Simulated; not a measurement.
Q: SiNi3 (Cu3Au type, Pm-3m) is relaxed with LDA (plane waves, PAW). What lattice parameters of the conventional cell result?

A: a = 3.428 Å.

Q: Is it a metal or does it have a gap at this level?

A: No gap at this level.

Measured, for comparison: a (Å) 3.510 [temperature not stated; as given in Metallic Nickel Silicides: Experiments and Theory for NiSi and First Principles Calculations for Other Phases, arXiv:1602.05840] against 3.428. The calculation is for a static lattice.

The LDA relaxation kept the symmetry of its start; of distortions, only those at the zone centre were tested. The run is not spin-polarised.

Potentials: the later of the program's two PAW sets.
